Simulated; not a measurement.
In PBE in a plane-wave PAW code, Ga₂Se₃ in the monoclinic phase (Cc; Pearson symbol mS20) relaxes to a = 6.805 Å, b = 11.983 Å, c = 6.767 Å, β = 108.6°. Ga on 4a has 4 nearest neighbours from 2.38 Å (tetrahedral); Ga on 4a has 4 nearest neighbours from 2.37 Å (tetrahedral); Se on 4a has 3 nearest neighbours from 2.49 Å (trigonal pyramidal); Se on 4a has 2 nearest neighbours from 2.37 Å (bent). Against the elements it lies at -0.59 eV/atom, with no fitted shifts.

The Kohn–Sham gap is 1.04 eV (direct). The valence maximum lies at Γ and the conduction minimum at Γ.

Measured, for comparison: gap (eV) 2.05 [compiled measured gap; temperature not stated; as given in Manish Kothakonda, Aaron D. Kaplan, Eric B. Isaacs et al., ACS Materials Au (2022), arXiv:2208.02841] against 1.04 (no spin–orbit coupling). The calculation is for a static lattice.

The first step of the workflow began from a Materials Project structure, measured or hypothetical; the Crystallography Open Database files this formula in space group No. 9, but the cells were not matched. Its standing as an ambient phase is unchecked. The PBE relaxation kept the symmetry of its start; whether a distortion lowers the energy is not shown. The references are the lowest solids computed at this level, not always the standard phases. Spin–orbit coupling is left out wherever it is not named.

Potentials: the earlier of the program's two PAW sets.
